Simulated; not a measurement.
**AlNH (quartet): correlated methods under varied settings at scale of all distances = 1.113**

Aim: run AlNH (quartet) at one geometry under a spread of methods and options, and see what each costs and gives.

Method: the settings change from run to run; program: unnamed code, Gaussian basis.

17 further runs of the same task are left out: 1 for a mislabelled method, 1 for a known fault of the program, 11 that didn't finish, 4 set aside as unsound or not needed.

### Step 1. What is computed

The geometry derives from a PBE0/def2-TZVP stationary point (not a proven minimum). All distances are scaled together.

3 atoms, charge 0, spin multiplicity 4.

Atoms are counted from 1 here; the program's logs count them from 0.

Bond lengths: Al1–N2 2.136 Å, Al1–H3 1.794 Å. Angles: N2–Al1–H3 112.5°.

### Step 2. MP2 on UHF/cc-pVDZ

in.yaml

```yaml
crystal:
  periodic: [false, false, false]
  atoms:
    - {symbol: Al, position_ang: [0.000000, -0.116491, 0.687194]}
    - {symbol: N, position_ang: [0.000000, 0.119674, -1.435484]}
    - {symbol: H, position_ang: [0.000000, 1.455327, 1.552529]}
basis:
  gaussian: {orbitals: cc-pVDZ}
magnetization: {spin_polarized: true, initial_magnetization: 3}
correlation: {method: mp2, electrons: valence}
accuracy: high
```

Launch:

```
> dft run in.yaml --threads 1 --pin off --events-out ev --progress --plain --max-ram 2393MiB
```

The program printed:

```text
Functional definition: HF
  name "HF"
  cite "Fock, Z. Phys. 61, 126 (1930) doi:10.1007/BF01340294"
  parent pbe
  exchange = exact_x
  correlation = 0
746 factors; integrals over basis functions are off by at most 3.2e-9 eV
mean field evaluation 1: about -8076.4459 eV, gradient 8.0e0 eV
mean field evaluation 2: about -8076.4716 eV, gradient 8.1e0 eV
mean field evaluation 4: about -8077.4133 eV, gradient 1.7e0 eV
mean field evaluation 8: about -8077.5008 eV, gradient 2.0e-1 eV
mean field evaluation 16: about -8077.5050 eV, gradient 1.2e-5 eV
mean field evaluation 32: about -8077.1821 eV, gradient 2.3e0 eV
mean field -8077.50498874 eV, -296.8428332067 hartree, gradient 2.9e-8 eV, S^2 3.831666; 6 other end points of the search recorded, 0 dependent functions left out
6 core orbitals not correlated: weight in the atoms' cores, before any rotation towards them, 1.000 or more for the frozen orbitals, at most 0.000 for the correlated occupied ones
reference -8077.50498874 eV, -296.8428332067 hartree; 6, 3 occupied and 25, 28 virtual orbitals, 746 factors
second order -3.78810572 eV of doubles, -0.00000000 eV of singles
Total energy: -8081.29309446 eV, -296.9820435241 hartree
```

Wall time 0.63 s (1 thread of Arm Neoverse V1, shared host).

From the report: ⟨S²⟩ of the determinant 3.832 (pure quartet: 3.75).

### Step 3. BCCD(T)/6-31G

in.yaml

```yaml
crystal:
  periodic: [false, false, false]
  atoms:
    - {symbol: Al, position_ang: [0.000000, -0.116491, 0.687194]}
    - {symbol: N, position_ang: [0.000000, 0.119674, -1.435484]}
    - {symbol: H, position_ang: [0.000000, 1.455327, 1.552529]}
basis:
  gaussian: {orbitals: 6-31G}
magnetization: {spin_polarized: false, initial_magnetization: 3}
hamiltonian: {xc: {name: PBE}}
correlation: {method: bccd_t, electrons: outside_noble_gas}
scf: {lower_state_search: off}
```

Launched as before.

The program printed, cut to the lines that bear on the results:

```text
Functional definition: PBE
  name "PBE"
  cite "Perdew, Burke & Ernzerhof, Phys. Rev. Lett. 77, 3865 (1996) doi:10.1103/PhysRevLett.77.3865"
  parent pbe
[...]
302 factors; integrals over basis functions are off by at most 1.5e-4 eV
[...]
mean field -8091.64074985 eV, -297.3623128459 hartree, gradient 6.9e-6 eV, S^2 3.750000; 0 other end points of the search recorded, 0 dependent functions left out
6 core orbitals not correlated: weight in the atoms' cores, before any rotation towards them, 1.000 or more for the frozen orbitals, at most 0.000 for the correlated occupied ones
reference -8075.52806480 eV, -296.7701825917 hartree; 6, 3 occupied and 12, 15 virtual orbitals, 302 factors
second order -2.62801380 eV of doubles, -0.43503962 eV of singles
cycle   1  -3.24791425 eV  change   -1.9e-1 eV  update   8.2e-2
[...]
cycle  15  -3.47341444 eV  change    8.9e-7 eV  update   6.8e-6
perturbative correction -0.07284750 eV, -0.0026770963 hartree
Total energy: -8079.07432674 eV, -296.9005053143 hartree
Checks for a lower state left out: stability, starts, cluster_reference, orbital_swaps, neighbouring_geometries, increment
```

Run time: 0.75 s. Hardware: 1 thread of Arm Neoverse V1, shared host.

From the report: correlation -3.5463 eV; largest double amplitude 0.05.

### Step 4. NEVPT2(5,8)/def2-SVP

in.yaml

```yaml
crystal:
  periodic: [false, false, false]
  atoms:
    - {symbol: Al, position_ang: [0.000000, -0.116491, 0.687194]}
    - {symbol: N, position_ang: [0.000000, 0.119674, -1.435484]}
    - {symbol: H, position_ang: [0.000000, 1.455327, 1.552529]}
basis:
  gaussian: {orbitals: def2-SVP}
magnetization: {spin_polarized: false, initial_magnetization: 3}
correlation: {method: sc_nevpt2, electrons: valence, active_space: {window: {electrons: 5, orbitals: 8}}}
```

The command is unchanged.

The program printed, cut to the lines that bear on the results:

```text
Functional definition: HF
  name "HF"
  cite "Fock, Z. Phys. 61, 126 (1930) doi:10.1007/BF01340294"
  parent pbe
[...]
351 factors; integrals over basis functions are off by at most 1.1e-3 eV
[...]
mean field -8073.53789698 eV, -296.6970452735 hartree, gradient 2.6e-6 eV, S^2 3.750000; 10 other end points of the search recorded, 0 dependent functions left out
reference -8073.53789698 eV, -296.6970452735 hartree; 12, 9 occupied and 25, 28 virtual orbitals, 351 factors
state -8074.91416365 eV, -296.7476221406 hartree
state -8074.91416365 eV, -296.7476221406 hartree; corrected -8077.75090617 eV, -296.8518705054 hartree
Total energy: -8077.75090617 eV, -296.8518705054 hartree
```

Wall time 3.5 s (1 thread of Arm Neoverse V1, shared host).

From the report: 300 determinants; active occupations 1.95, 1.00, 0.99, 0.99, 0.04, 0.01, 0.01, 0.00.

### Step 5. CASSCF(7,8)/6-31G

in.yaml

```yaml
crystal:
  periodic: [false, false, false]
  atoms:
    - {symbol: Al, position_ang: [0.000000, -0.116491, 0.687194]}
    - {symbol: N, position_ang: [0.000000, 0.119674, -1.435484]}
    - {symbol: H, position_ang: [0.000000, 1.455327, 1.552529]}
basis:
  gaussian: {orbitals: 6-31G}
magnetization: {spin_polarized: false, initial_magnetization: 3}
correlation: {active_space: {window: {electrons: 7, orbitals: 8}}}
output: {forces: true}
```

Launched as before.

The program printed, cut to the lines that bear on the results:

```text
Functional definition: HF
  name "HF"
  cite "Fock, Z. Phys. 61, 126 (1930) doi:10.1007/BF01340294"
  parent pbe
[...]
302 factors; integrals over basis functions are off by at most 1.5e-4 eV
[...]
mean field -8076.03781256 eV, -296.7889154765 hartree, gradient 6.5e-6 eV, S^2 3.750000; 10 other end points of the search recorded, 0 dependent functions left out
reference -8076.03781256 eV, -296.7889154765 hartree; 12, 9 occupied and 12, 15 virtual orbitals, 302 factors
state -8077.64195299 eV, -296.8478665499 hartree
[...]
Total energy: -8077.64195299 eV, -296.8478665499 hartree
Atom 0 at     0.000000    -0.116491     0.687194 Å, force     0.000000     1.380004     0.089493 eV/Å
Atom 1 at     0.000000     0.119674    -1.435484 Å, force    -0.000000    -0.060874     0.652569 eV/Å
Atom 2 at     0.000000     1.455327     1.552529 Å, force    -0.000000    -1.319130    -0.742062 eV/Å
Dipole moment:     0.000000    -0.305387     0.365536 e Å
```

Wall time 8 s (1 thread of Arm Neoverse V1, shared host).

From the report: 1,568 determinants; active occupations 1.99, 1.95, 1.00, 1.00, 0.99, 0.04, 0.01, 0.01.

### Step 6. CASSCF(9,8)/6-31G

Changes to in.yaml since step 5:

```diff
@@ -9,3 +9,2 @@
 magnetization: {spin_polarized: false, initial_magnetization: 3}
-correlation: {active_space: {window: {electrons: 7, orbitals: 8}}}
-output: {forces: true}
+correlation: {active_space: {window: {electrons: 9, orbitals: 8}}}
```

Same command.

The program printed:

```text
Functional definition: HF
  name "HF"
  cite "Fock, Z. Phys. 61, 126 (1930) doi:10.1007/BF01340294"
  parent pbe
  exchange = exact_x
  correlation = 0
302 factors; integrals over basis functions are off by at most 1.5e-4 eV
mean field evaluation 1: about -8075.1359 eV, gradient 8.5e0 eV
mean field evaluation 2: about -8075.1634 eV, gradient 8.6e0 eV
mean field evaluation 4: about -8075.9759 eV, gradient 2.2e0 eV
mean field evaluation 8: about -8076.0310 eV, gradient 4.0e-1 eV
mean field evaluation 16: about -8076.0378 eV, gradient 6.5e-6 eV
mean field evaluation 32: about -8072.2023 eV, gradient 1.7e1 eV
mean field evaluation 64: about -8070.8594 eV, gradient 5.9e0 eV
mean field evaluation 96: about -8074.4951 eV, gradient 1.6e-6 eV
mean field -8076.03781256 eV, -296.7889154765 hartree, gradient 6.5e-6 eV, S^2 3.750000; 10 other end points of the search recorded, 0 dependent functions left out
reference -8076.03781256 eV, -296.7889154765 hartree; 12, 9 occupied and 12, 15 virtual orbitals, 302 factors
state -8077.40551959 eV, -296.8391777830 hartree
Total energy: -8077.40551959 eV, -296.8391777830 hartree
```

It took 5.5 s on 1 thread of Arm Neoverse V1, shared host.

From the report: 1,568 determinants; active occupations 2.00, 1.97, 1.93, 1.01, 1.00, 1.00, 0.06, 0.04.

### Step 7. All runs side by side

Where basis and cores are those of an earlier FCI/6-31G run (-8079.1823 eV), and the state is the same kind, the miss against it is given.

| level | correlated | functions | energy (eV) | from FCI (meV) | time |
| --- | --- | --- | --- | --- | --- |
| MP2 on UHF/cc-pVDZ | valence | 37 | -8081.2931 |  | 0.63 s |
| BCCD(T)/6-31G (on PBE orbitals) | outside noble gas | 24 | -8079.0743 | 108.0 | 0.75 s |
| NEVPT2(5,8)/def2-SVP | valence | 37 | -8077.7509 |  | 3.5 s |
| CASSCF(7,8)/6-31G |  | 24 | -8077.6420 | 1540.4 | 8 s |
| CASSCF(9,8)/6-31G |  | 24 | -8077.4055 | 1776.8 | 5.5 s |

### Step 8. Summary of results

| quantity | value |
| --- | --- |
| runs | 5 |
| quickest | MP2 on UHF/cc-pVDZ, 0.63 s |
| slowest | CASSCF(7,8)/6-31G, 8 s |

In words: Total energies in different bases, with other cores or another treatment of relativity can't be set against each other. CASSCF(7,8)/6-31G took 13 times as long as MP2 on UHF/cc-pVDZ; the jobs differ in more than the method. Hartree-Fock, CASSCF and CASCI lack dynamic correlation by design. Cores frozen from Kohn-Sham orbitals shift the total energy.
